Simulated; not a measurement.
# O2+ (quartet): one geometry, many settings at distance O1–O2 = 1.080 Å

What do other methods and options give for O2+ (quartet) at this geometry, and how long do they take?

Program: an electronic-structure code, Gaussian basis. Level of theory: the settings change from run to run. These are calculated values, not measurements.

25 further runs of the same task are left out: 1 for a known fault of the program, 20 that didn't finish, 4 set aside as unsound or not needed. Runs told in other sessions of the task aren't counted.

**1. What is computed**

The geometry derives from a PBE0/def2-TZVP stationary point (not a proven minimum). One bond is set to the value named and the two fragments are kept rigid.

2 atoms, charge 1, spin multiplicity 4.

Atoms are counted from 1 here; the program's logs count them from 0.

Bond lengths: O1–O2 1.080 Å.

**2. CASCI(5,4)/cc-pVDZ**

The input, in.yaml:

```yaml
crystal:
  periodic: [false, false, false]
  atoms:
    - {symbol: O, position_ang: [0.000000, 0.000000, 0.000000]}
    - {symbol: O, position_ang: [0.000000, 0.000000, 1.080000]}
basis:
  gaussian: {orbitals: cc-pVDZ, fitting: {mean_field: def2-universal-jkfit}}
total_charge: 1
magnetization: {spin_polarized: false, initial_magnetization: 3}
correlation: {active_space: {window: {electrons: 5, orbitals: 4}, fixed_orbitals: true, states: [{multiplicity: 4, weights: [0.5, 1, 0.5]}]}}
```

Run with:

```console
$ dft run in.yaml --threads 1 --pin off --events-out ev --progress --plain --max-ram 2393MiB
```

The log of the run:

```text
Functional definition: HF
  name "HF"
  cite "Fock, Z. Phys. 61, 126 (1930) doi:10.1007/BF01340294"
  parent pbe
  exchange = exact_x
  correlation = 0
154 factors; integrals over basis functions are off by at most 9.0e-2 eV
mean field evaluation 1: about -4052.4874 eV, gradient 7.2e0 eV
mean field evaluation 2: about -4052.6098 eV, gradient 1.3e0 eV
mean field evaluation 4: about -4052.6147 eV, gradient 2.8e-4 eV
mean field evaluation 8: about -4052.8909 eV, gradient 2.0e0 eV
mean field evaluation 16: about -4053.9144 eV, gradient 3.7e0 eV
mean field evaluation 32: about -4054.7856 eV, gradient 2.7e-6 eV
mean field -4054.78556504 eV, -149.0106210828 hartree, gradient 5.0e-7 eV, S^2 3.750000; 9 other end points of the search recorded, 0 dependent functions left out
reference -4054.78556504 eV, -149.0106210828 hartree; 9, 6 occupied and 19, 22 virtual orbitals, 154 factors
state -4054.78556504 eV, -149.0106210828 hartree
state -4052.26491781 eV, -148.9179890056 hartree
state -4045.33053185 eV, -148.6631550218 hartree
Total energy: -4051.16148312 eV, -148.8774385290 hartree
```

It took 0.18 s on 1 thread of Arm Neoverse V2, shared host.

From the report: 1 determinant; active occupations (of the averaged states) 1.50, 1.25, 1.25, 1.00.

**3. BCCD(T) on UHF/def2-SVP**

The input, in.yaml:

```yaml
crystal:
  periodic: [false, false, false]
  atoms:
    - {symbol: O, position_ang: [0.000000, 0.000000, 0.000000]}
    - {symbol: O, position_ang: [0.000000, 0.000000, 1.080000]}
basis:
  gaussian: {orbitals: def2-SVP}
total_charge: 1
magnetization: {spin_polarized: true, initial_magnetization: 3}
correlation: {method: bccd_t, electrons: outside_noble_gas, diis_vectors: 1}
accuracy: high
output: {forces: true}
```

The command is unchanged.

The log of the run:

```text
Functional definition: HF
  name "HF"
  cite "Fock, Z. Phys. 61, 126 (1930) doi:10.1007/BF01340294"
  parent pbe
  exchange = exact_x
  correlation = 0
498 factors; integrals over basis functions are off by at most 2.7e-9 eV
mean field evaluation 1: about -4048.9093 eV, gradient 1.1e1 eV
mean field evaluation 2: about -4048.9142 eV, gradient 1.1e1 eV
mean field evaluation 4: about -4049.4389 eV, gradient 5.4e-1 eV
mean field evaluation 8: about -4049.4409 eV, gradient 1.5e-4 eV
mean field evaluation 16: about -4049.4409 eV, gradient 8.6e-6 eV
mean field evaluation 32: about -4051.4047 eV, gradient 4.1e-8 eV
mean field evaluation 64: about -4051.4047 eV, gradient 9.7e-9 eV
mean field evaluation 96: about -4051.4047 eV, gradient 3.0e-3 eV
mean field evaluation 128: about -4051.2651 eV, gradient 4.4e0 eV
mean field -4051.40466184 eV, -148.8863751821 hartree, gradient 1.5e-8 eV, S^2 3.774534; 9 other end points of the search recorded, 0 dependent functions left out
determinant -4051.40466184 eV, -148.8863751821 hartree, with singles and doubles -4058.52327569 eV, -149.1479794159 hartree
determinant -4049.44085229 eV, -148.8142065120 hartree, with singles and doubles -4057.97722751 eV, -149.1279125153 hartree
determinant -4051.40466184 eV, -148.8863751821 hartree, with singles and doubles -4058.52337496 eV, -149.1479830637 hartree
determinant -4049.44085229 eV, -148.8142065120 hartree, with singles and doubles -4057.97737625 eV, -149.1279179813 hartree
2 core orbitals not correlated: weight in the atoms' cores, before any rotation towards them, 1.000 or more for the frozen orbitals, at most 0.000 for the correlated occupied ones
reference -4051.40466184 eV, -148.8863751821 hartree; 7, 4 occupied and 19, 22 virtual orbitals, 498 factors
second order -6.43799774 eV of doubles, -0.00000000 eV of singles
cycle   1  -7.11148424 eV  change    7.2e-3 eV  update   1.3e-3
cycle   2  -7.11215069 eV  change   -6.7e-4 eV  update   3.2e-4
cycle   3  -7.11216448 eV  change   -1.4e-5 eV  update   1.1e-4
cycle   4  -7.11225399 eV  change   -9.0e-5 eV  update   2.1e-5
cycle   5  -7.11226132 eV  change   -7.3e-6 eV  update   7.2e-6
cycle   6  -7.11226845 eV  change   -7.1e-6 eV  update   2.7e-6
cycle   7  -7.11226851 eV  change   -6.5e-8 eV  update   7.8e-7
cycle   8  -7.11226871 eV  change   -2.0e-7 eV  update   2.5e-7
cycle   9  -7.11226856 eV  change    1.5e-7 eV  update   9.3e-8
cycle  10  -7.11226849 eV  change    6.8e-8 eV  update   3.8e-8
cycle  11  -7.11226849 eV  change   -6.6e-9 eV  update   1.9e-8
cycle  12  -7.11226849 eV  change    8.5e-9 eV  update   1.1e-8
cycle  13  -7.11226844 eV  change    4.5e-8 eV  update   4.3e-8
cycle  14  -7.11226847 eV  change   -3.3e-8 eV  update   1.3e-8
cycle  15  -7.11226847 eV  change  -1.5e-10 eV  update   4.4e-9
cycle  16  -7.11226848 eV  change   -1.2e-9 eV  update   1.6e-9
cycle  17  -7.11226847 eV  change   2.9e-10 eV  update  5.5e-10
perturbative correction -0.12138516 eV, -0.0044608225 hartree
the calculation of the forces begins
Total energy: -4058.63831548 eV, -149.1522070501 hartree
Atom 0 at     0.000000     0.000000     0.000000 Å, force    -0.000000    -0.000000   -30.882641 eV/Å
Atom 1 at     0.000000     0.000000     1.080000 Å, force     0.000000     0.000000    30.882641 eV/Å
Dipole moment:    -0.000000    -0.000000     0.000000 e Å
```

Run time: 2.8 s. Hardware: 1 thread of Arm Neoverse V2, shared host.

From the report: ⟨S²⟩ of the determinant 3.775 (pure quartet: 3.75); correlation -7.2337 eV; largest double amplitude 0.04.

**4. CASSCF(5,5)/6-31G**

The input, in.yaml:

```yaml
crystal:
  periodic: [false, false, false]
  atoms:
    - {symbol: O, position_ang: [0.000000, 0.000000, 0.000000]}
    - {symbol: O, position_ang: [0.000000, 0.000000, 1.080000]}
basis:
  gaussian: {orbitals: 6-31G}
total_charge: 1
magnetization: {spin_polarized: false, initial_magnetization: 3}
hamiltonian: {pseudopotentials: {relativity: none}}
correlation: {active_space: {window: {electrons: 5, orbitals: 5}}}
output: {forces: true}
```

Same command.

The log of the run:

```text
Functional definition: HF
  name "HF"
  cite "Fock, Z. Phys. 61, 126 (1930) doi:10.1007/BF01340294"
  parent pbe
  exchange = exact_x
  correlation = 0
155 factors; integrals over basis functions are off by at most 9.5e-5 eV
mean field evaluation 1: about -4049.7390 eV, gradient 8.9e0 eV
mean field evaluation 2: about -4049.8070 eV, gradient 9.0e0 eV
mean field evaluation 4: about -4050.0188 eV, gradient 5.3e-1 eV
mean field evaluation 8: about -4050.0191 eV, gradient 2.0e-4 eV
mean field evaluation 16: about -4051.8387 eV, gradient 4.8e-2 eV
mean field evaluation 32: about -4051.6601 eV, gradient 7.2e0 eV
mean field -4051.83222981 eV, -148.9020880149 hartree, gradient 2.5e-6 eV, S^2 3.750000; 8 other end points of the search recorded, 0 dependent functions left out
reference -4051.83222981 eV, -148.9020880149 hartree; 9, 6 occupied and 9, 12 virtual orbitals, 155 factors
state -4052.47528321 eV, -148.9257197916 hartree
the calculation of the forces begins
Total energy: -4052.47528321 eV, -148.9257197916 hartree
Atom 0 at     0.000000     0.000000     0.000000 Å, force    -0.000000     0.000000   -32.503128 eV/Å
Atom 1 at     0.000000     0.000000     1.080000 Å, force     0.000000    -0.000000    32.503128 eV/Å
Dipole moment:    -0.000000     0.000000    -0.000000 e Å
```

It took 0.21 s on 1 thread of Arm Neoverse V2, shared host.

From the report: 25 determinants; active occupations 1.98, 1.00, 1.00, 1.00, 0.02.

**5. CCSD on ROHF/pcseg-2**

The input, in.yaml:

```yaml
crystal:
  periodic: [false, false, false]
  atoms:
    - {symbol: O, position_ang: [0.000000, 0.000000, 0.000000]}
    - {symbol: O, position_ang: [0.000000, 0.000000, 1.080000]}
basis:
  gaussian: {orbitals: pcseg-2, point_charges: [{charge: -0.50, position_ang: [3.847, 0.457, 0.334]}]}
total_charge: 1
magnetization: {spin_polarized: false, initial_magnetization: 3}
correlation: {method: ccsd, electrons: outside_noble_gas}
scf: {lower_state_search: light}
```

Same command.

The log of the run:

```text
Functional definition: HF
  name "HF"
  cite "Fock, Z. Phys. 61, 126 (1930) doi:10.1007/BF01340294"
  parent pbe
  exchange = exact_x
  correlation = 0
370 factors; integrals over basis functions are off by at most 1.6e-3 eV
mean field evaluation 1: about -4055.4550 eV, gradient 9.8e0 eV
mean field evaluation 2: about -4055.4597 eV, gradient 9.8e0 eV
mean field evaluation 4: about -4055.6701 eV, gradient 9.8e-1 eV
mean field evaluation 8: about -4055.6371 eV, gradient 1.3e-1 eV
mean field evaluation 16: about -4057.9446 eV, gradient 2.7e-5 eV
mean field evaluation 32: about -4055.6372 eV, gradient 1.8e-2 eV
mean field evaluation 64: about -4057.9251 eV, gradient 7.5e-2 eV
mean field evaluation 96: about -4057.9058 eV, gradient 7.4e-1 eV
mean field evaluation 128: about -4057.9035 eV, gradient 1.6e-2 eV
mean field evaluation 160: about -4055.6374 eV, gradient 8.0e-4 eV
mean field evaluation 192: about -4057.9062 eV, gradient 4.1e-2 eV
mean field evaluation 224: about -4057.9331 eV, gradient 1.9e-1 eV
mean field evaluation 256: about -4057.9036 eV, gradient 3.9e-1 eV
mean field evaluation 288: about -4055.6343 eV, gradient 1.2e0 eV
mean field -4057.94462445 eV, -149.1267143748 hartree, gradient 1.4e-6 eV, S^2 3.750000; 10 other end points of the search recorded, 0 dependent functions left out
mean field evaluation 320: about -4056.3525 eV, gradient 2.2e-1 eV
mean field evaluation 352: about -4058.4425 eV, gradient 2.0e-1 eV
determinant -4057.94462445 eV, -149.1267143748 hartree, with singles and doubles -4067.41832706 eV, -149.4748665243 hartree
determinant -4057.90347679 eV, -149.1252022264 hartree, with singles and doubles -4067.37719026 eV, -149.4733547747 hartree
determinant -4055.63739868 eV, -149.0419253918 hartree, with singles and doubles -4066.71399196 eV, -149.4489826866 hartree
determinant -4057.94462445 eV, -149.1267143748 hartree, with singles and doubles -4067.45406184 eV, -149.4761797532 hartree
determinant -4057.90347679 eV, -149.1252022264 hartree, with singles and doubles -4067.41144843 eV, -149.4746137393 hartree
2 core orbitals not correlated: weight in the atoms' cores, before any rotation towards them, 1.000 or more for the frozen orbitals, at most 0.000 for the correlated occupied ones
reference -4057.94462445 eV, -149.1267143748 hartree; 7, 4 occupied and 51, 54 virtual orbitals, 370 factors
second order -8.63692895 eV of doubles, -0.33432349 eV of singles
cycle   1  -9.50943828 eV  change   -8.9e-7 eV  update   3.0e-6
Total energy: -4067.45406273 eV, -149.4761797858 hartree
```

It took 4.7 s on 1 thread of Arm Neoverse V2, shared host.

From the report: correlation -9.5094 eV; T1 0.021; largest double amplitude 0.05.

**6. NEVPT4(SD)(3,8)/cc-pVDZ**

The input, in.yaml:

```yaml
crystal:
  periodic: [false, false, false]
  atoms:
    - {symbol: O, position_ang: [0.000000, 0.000000, 0.000000]}
    - {symbol: O, position_ang: [0.000000, 0.000000, 1.080000]}
basis:
  gaussian: {orbitals: cc-pVDZ}
total_charge: 1
magnetization: {spin_polarized: false, initial_magnetization: 3}
correlation: {method: fic_nevpt4_sd, electrons: outside_noble_gas, active_space: {window: {electrons: 3, orbitals: 8}}}
```

Launched as before.

The log of the run:

```text
Functional definition: HF
  name "HF"
  cite "Fock, Z. Phys. 61, 126 (1930) doi:10.1007/BF01340294"
  parent pbe
  exchange = exact_x
  correlation = 0
260 factors; integrals over basis functions are off by at most 1.0e-3 eV
mean field evaluation 1: about -4052.4872 eV, gradient 7.2e0 eV
mean field evaluation 2: about -4052.4918 eV, gradient 7.2e0 eV
mean field evaluation 4: about -4052.6190 eV, gradient 3.0e-1 eV
mean field evaluation 8: about -4052.6193 eV, gradient 1.3e-6 eV
mean field evaluation 16: about -4054.7764 eV, gradient 5.9e-1 eV
mean field evaluation 32: about -4052.6193 eV, gradient 1.3e-4 eV
mean field -4054.78949993 eV, -149.0107656874 hartree, gradient 2.1e-6 eV, S^2 3.750000; 9 other end points of the search recorded, 0 dependent functions left out
reference -4054.78949993 eV, -149.0107656874 hartree; 9, 6 occupied and 19, 22 virtual orbitals, 260 factors
state -4054.92114548 eV, -149.0156035720 hartree
state -4054.92114548 eV, -149.0156035720 hartree; corrected -4062.50512155 eV, -149.2943095520 hartree
Total energy: -4062.50512155 eV, -149.2943095520 hartree
```

It took 2.1 s on 1 thread of Arm Neoverse V2, shared host.

From the report: 28 determinants; active occupations 1.00, 1.00, 1.00, 0.00, 0.00, 0.00, 0.00, 0.00.

**7. The runs in one table**

```
                                       level         correlated  functions  energy (eV)    time
 CASCI(5,4)/cc-pVDZ (mean of several states)                            28   -4051.1615  0.18 s
                     BCCD(T) on UHF/def2-SVP  outside noble gas         28   -4058.6383   2.8 s
                           CASSCF(5,5)/6-31G                            18   -4052.4753  0.21 s
CCSD on ROHF/pcseg-2 (beside a point charge)  outside noble gas         60   -4067.4541   4.7 s
                     NEVPT4(SD)(3,8)/cc-pVDZ  outside noble gas         28   -4062.5051   2.1 s
```

**8. Outcome**

```
quantity                                                value
    runs                                                    5
quickest  CASCI(5,4)/cc-pVDZ (mean of several states), 0.18 s
 slowest  CCSD on ROHF/pcseg-2 (beside a point charge), 4.7 s
```

**Reading.** Total energies in different bases, with other cores or another treatment of relativity can't be set against each other. CCSD on ROHF/pcseg-2 (beside a point charge) took 26 times as long as CASCI(5,4)/cc-pVDZ (mean of several states); the jobs differ in more than the method.
